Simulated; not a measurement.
# Fluorite CdF2, dielectric constant ε0 (ions relaxed)

Reference value: 8.1 (measured, 300 K, no zero-point or thermal correction; as tabulated in Rakita et al. (2019), arXiv:1907.03971).

**Question.** Put these levels in order of the dielectric constant ε0 (ions relaxed) that they give for fluorite CdF2, smallest first: PBE, PBEsol, r²SCAN.

**Answer.** r²SCAN (7.88), PBEsol (8.76), PBE (9.79)

Unless a cell is named, each level is at its own relaxed cell (PBE 13.72, PBEsol 13.00, r²SCAN 13.03 Å³/atom).

Differences against the reference: PBE +21 %, PBEsol +8.1 %, r²SCAN -2.7 %.

The measured value isn't corrected to a static lattice, so vibrations enter the comparison.  Each level is taken at its own relaxed cell. Cutoffs differ between the levels. The program's density-functional and Hartree–Fock values are scalar-relativistic unless marked +SOC, with PAW data made under PBE.

Differences are worked out from the printed values.
